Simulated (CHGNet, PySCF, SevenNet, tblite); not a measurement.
**How well does each level of theory give the lattice parameter a of zinc-blende BP?**

Reference value: 4.525 Å (measured, static lattice: zero-point anharmonic expansion removed; as tabulated in Mejia-Rodriguez and Trickey (2018), arXiv:1807.09216).

| level (code) | value (Å) | error (%) |
|---|---|---|
| GFN2-xTB (tblite) | 4.566 | +0.91 |
| CHGNet 0.3.0 (CHGNet) | 4.541 | +0.35 |
| CHGNet-r²SCAN (CHGNet) | 4.532 | +0.15 |
| SevenNet-0 (SevenNet) | 4.532 | +0.15 |
| PBE (PySCF) | 4.548 ± 0.02 | +0.51 |
| Hartree–Fock (PySCF) | 4.577 ± 0.02 | +1.15 |
| MP2 (PySCF) | 4.490 ± 0.02 | -0.77 |

Nearest, and too close to rank with a margin of 0.10 % (twice that across the reference) picked here for doubts on the reference and the settings: CHGNet-r²SCAN (+0.15 %), SevenNet-0 (+0.15 %). PBE's bar of ±0.02 Å reaches as close, so it can't be ranked against these two. Hartree–Fock (+1.15 %) has the largest printed error, but within the bars it can't be told from GFN2-xTB, PBE or MP2. Within 2 %: GFN2-xTB, CHGNet 0.3.0, CHGNet-r²SCAN, SevenNet-0, PBE, Hartree–Fock, MP2. The lowest first-principles rung that does so: DFT without exact exchange (PBE).

A ± on a computed value is a rough bar: the spread of its extrapolation, a floor set from checks against published values, or a statistical error. GFN2-xTB: the method was fitted mainly to molecules. GFN2-xTB: the run uses a supercell at the zone centre in place of a k mesh.

Machine-learned potentials (CHGNet 0.3.0, CHGNet-r²SCAN, SevenNet-0) are trained on DFT data, which may include these solids.

Differences are worked out from the printed values.
